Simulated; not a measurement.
With HSE06 in a plane-wave PAW code, NaI in the rock salt structure (Fm-3m) relaxes to a = 6.489 Å. Na has 6 nearest neighbours from 3.24 Å (octahedral); I has 6 nearest neighbours from 3.24 Å (octahedral).

It is gapped at this level: 4.65 eV (direct). The valence maximum lies at Γ and the conduction minimum at Γ.

An equation-of-state fit gives a bulk modulus of 15.8 GPa. Bader charges are Na +0.87, I -0.87 e.

Measured, for comparison: gap (eV) 5.90 [temperature not stated; as given in arXiv:2211.14644] against 4.65 (no spin–orbit coupling); a (Å) 6.409 [0 K or low temperature; as given in Klaus Doll, Hermann Stoll, Physical review. B, Condensed matter (1998), arXiv:cond-mat/9801031] against 6.489; B₀ (GPa) 17.9 [0 K or low temperature; 4 K; as given in Klaus Doll, Hermann Stoll, Physical review. B, Condensed matter (1998), arXiv:cond-mat/9801031] against 15.8. The calculation is for a static lattice.

The cell was relaxed with HSE06 under the symmetry of its start. The hybrid was solved on a coarse mesh, the path and, where they were found, the r²SCAN edge points; its band edges are the extreme levels among these. Spin–orbit coupling is left out wherever it is not named.

Potentials: the later of the program's two PAW sets.
